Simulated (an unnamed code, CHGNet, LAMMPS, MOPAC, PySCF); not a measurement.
Ladder of methods for the lattice constant a of zinc-blende InP

Reference value: 5.858 Å (measured, static lattice: zero-point anharmonic expansion removed; as tabulated in Mejia-Rodriguez and Trickey (2018), arXiv:1807.09216).

```csv
level (code),value (Å)
Vashishta InP.vashishta (LAMMPS),5.868
MNDO semi-empirical Hartree-Fock (MOPAC),5.545
CHGNet 0.3.0,5.958
LDA (unnamed code),5.827
PBE (unnamed code),5.959
PBE-D3(BJ) (unnamed code),[?]
HSE06 (unnamed code),[?]
Hartree–Fock (unnamed code),5.979
```

Complete the blanks.


- PBE-D3(BJ) (unnamed code), value (Å): 5.893
- HSE06 (unnamed code), value (Å): 5.901

Errors against the reference: Vashishta InP.vashishta +0.17 %, MNDO semi-empirical Hartree-Fock (MOPAC) -5.34 %, CHGNet 0.3.0 +1.71 %, LDA -0.53 %, PBE +1.72 %, PBE-D3(BJ) +0.60 %, HSE06 +0.73 %, Hartree–Fock +2.07 %.

Closest of the ranked levels: Vashishta InP.vashishta (+0.17 %). Farthest off among them: MNDO semi-empirical Hartree-Fock (MOPAC) (-5.34 %). Of the ranked levels only Vashishta InP.vashishta lands within 0.3 %.

MNDO semi-empirical Hartree-Fock (MOPAC): the method was fitted mainly to molecules. MNDO semi-empirical Hartree-Fock (MOPAC): the run uses a supercell at the zone centre in place of a k mesh. Cutoffs and k meshes differ between the levels. The unnamed code's density-functional and Hartree–Fock values are scalar-relativistic unless marked +SOC, with PAW data made under PBE.

Empirical potentials (Vashishta InP.vashishta) are fitted to chosen data: where that held the value shown, agreement is built in, and what lay outside the fit can be far off. Machine-learned potentials (CHGNet 0.3.0) are trained on DFT data: a solid inside that data is no test of them.

Differences are worked out from the printed values.
